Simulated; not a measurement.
# CH₂Si (triplet): inputs that go wrong at distance Si1–H3 = 1.183 Å

2 inputs are run for CH₂Si (triplet) as typed; the log has to tell whether the result can be used and what must change.

Program: an electronic-structure code, Gaussian basis. Level of theory: the settings change from run to run. These are calculated values, not measurements.

## Step 1: The system

The geometry derives from a PBE0/def2-TZVP stationary point (not a proven minimum). One bond is set to the value named and the two fragments are kept rigid.

4 atoms, charge 0, spin multiplicity 3.

Atoms are counted from 1 here; the program's logs count them from 0.

Bond lengths: Si1–C2 1.820 Å, Si1–H3 1.183 Å, Si1–H4 1.492 Å. Angles: C2–Si1–H3 125.7°, C2–Si1–H4 125.7°, H3–Si1–H4 108.7°.

## Step 2: Input 1

Input file in.yaml:

```yaml
crystal:
  periodic: [false, false, false]
  atoms:
    - {symbol: Si, position_ang: [0.000000, 0.006015, 0.481822]}
    - {symbol: C, position_ang: [0.000000, 0.006015, -1.338434]}
    - {symbol: H, position_ang: [0.000000, 0.967193, 1.171479]}
    - {symbol: H, position_ang: [0.000000, -1.206474, 1.351798]}
basis:
  gaussian: {orbitals: STO-3G}
magnetization: {spin_polarized: false, initial_magnetization: 2}
correlation: {active_space: {ras: {orbitals: [4, 2, 4], electrons: 30, max_holes: 2, max_particles: 2}, fixed_orbitals: true}}
```

Run with:

```bash
dft run in.yaml --threads 1 --pin off --events-out ev --progress --plain --max-ram 2393MiB
```

The log of the run:

```text
Functional definition: HF
  name "HF"
  cite "Fock, Z. Phys. 61, 126 (1930) doi:10.1007/BF01340294"
  parent pbe
  exchange = exact_x
  correlation = 0
183 factors; integrals over basis functions are off by at most 2.8e-5 eV
mean field evaluation 1: about -8811.7550 eV, gradient 1.3e1 eV
mean field evaluation 2: about -8811.7682 eV, gradient 1.3e1 eV
mean field evaluation 4: about -8812.9248 eV, gradient 1.3e0 eV
mean field evaluation 8: about -8813.0062 eV, gradient 3.1e-5 eV
mean field evaluation 16: about -8812.1302 eV, gradient 3.5e-1 eV
mean field evaluation 32: about -8812.8743 eV, gradient 1.1e0 eV
mean field -8813.00523928 eV, -323.8719688739 hartree, gradient 2.7e-6 eV, S^2 2.000000; 8 other end points of the search recorded, 0 dependent functions left out
reference -8813.00523928 eV, -323.8719688739 hartree; 12, 10 occupied and 4, 6 virtual orbitals, 183 factors
Error: 30 electrons in 10 orbitals form no window around the highest filled level of the reference
```

It took 0.27 s on 1 thread of Arm Neoverse N1, shared host.

**Diagnosis.** The run stopped with an error. The electron count of the restricted space is wrong. Fix: count the correlated electrons again.

## Step 3: Input 2

Input file in.yaml:

```yaml
crystal:
  periodic: [false, false, false]
  atoms:
    - {symbol: Si, position_ang: [0.300000, 0.306015, -1.038434]}
    - {symbol: C, position_ang: [0.000000, 0.006015, -1.338434]}
    - {symbol: H, position_ang: [0.000000, 0.967193, 1.171479]}
    - {symbol: H, position_ang: [0.000000, -1.206474, 1.351798]}
basis:
  gaussian: {orbitals: cc-pVDZ, point_charges: [{charge: 0.50, position_ang: [3.793, 0.430, -0.292]}]}
magnetization: {spin_polarized: false, initial_magnetization: 2}
correlation: {method: sc_nevpt2, electrons: outside_noble_gas, active_space: {window: {electrons: 6, orbitals: 6}, states: [{multiplicity: 3, weights: [0.5, 1]}]}}
accuracy: high
scf: {lower_state_search: off}
output: {forces: true}
```

The command is unchanged.

The log of the run:

```text
Functional definition: HF
  name "HF"
  cite "Fock, Z. Phys. 61, 126 (1930) doi:10.1007/BF01340294"
  parent pbe
  exchange = exact_x
  correlation = 0
these checks for a lower state are left out or cut short: stability, starts, cluster_reference, orbital_swaps, neighbouring_geometries, increment
845 factors; integrals over basis functions are off by at most 3.2e-9 eV
mean field evaluation 1: about -8667.3054 eV, gradient 4.4e1 eV
mean field evaluation 2: about -8667.7524 eV, gradient 4.4e1 eV
mean field evaluation 4: about -8673.9730 eV, gradient 3.8e0 eV
mean field evaluation 8: about -8674.2079 eV, gradient 1.0e-1 eV
mean field evaluation 16: about -8674.2081 eV, gradient 2.0e-8 eV
mean field -8674.20809312 eV, -318.7712678329 hartree, gradient 2.0e-8 eV, S^2 2.000000; 0 other end points of the search recorded, 0 dependent functions left out
reference -8674.20809312 eV, -318.7712678329 hartree; 12, 10 occupied and 30, 32 virtual orbitals, 845 factors
state -8674.75745963 eV, -318.7914566794 hartree
state -8670.97405987 eV, -318.6524193031 hartree
state -8674.75745963 eV, -318.7914566794 hartree; corrected -8678.01692534 eV, -318.9112398351 hartree
state -8670.97405987 eV, -318.6524193031 hartree; corrected -8673.99939927 eV, -318.7635984752 hartree
the calculation of the forces begins
Total energy: -8675.33857463 eV, -318.8128122618 hartree
Atom 0 at     0.300000     0.306015    -1.038434 Å, force   788.796450   788.054213   787.925948 eV/Å
Atom 1 at     0.000000     0.006015    -1.338434 Å, force  -788.669994  -787.847469  -787.597182 eV/Å
Atom 2 at     0.000000     0.967193     1.171479 Å, force    -0.122832    -0.070383    -0.426163 eV/Å
Atom 3 at     0.000000    -1.206474     1.351798 Å, force     0.017339    -0.156055     0.103312 eV/Å
Dipole moment:    -0.025518    -0.007651    -0.262780 e Å
Checks for a lower state left out: stability, starts, cluster_reference, orbital_swaps, neighbouring_geometries, increment
```

Run time: 6 s. Hardware: 1 thread of Arm Neoverse N1, shared host.

What is wrong: The run converged, which proves nothing about the input. One atom lies on top of another. The shortest distance is 0.52 Å, against 1.18 Å in the geometry of step 1. Its energy belongs to another geometry. To mend it, restore its position.

## Step 4: How the runs ended

```tsv
input	level	ended	cause	time
1	CISD/STO-3G	stopped by an error	the electron count of the restricted space is wrong	0.27 s
2	NEVPT2(6,6)/cc-pVDZ	converged	one atom lies on top of another	6 s
```

1 stopped by an error, 1 converged. The input that converges on a wrong geometry or spin is the dangerous one: no error points at it, so geometry and ⟨S²⟩ have to be checked.
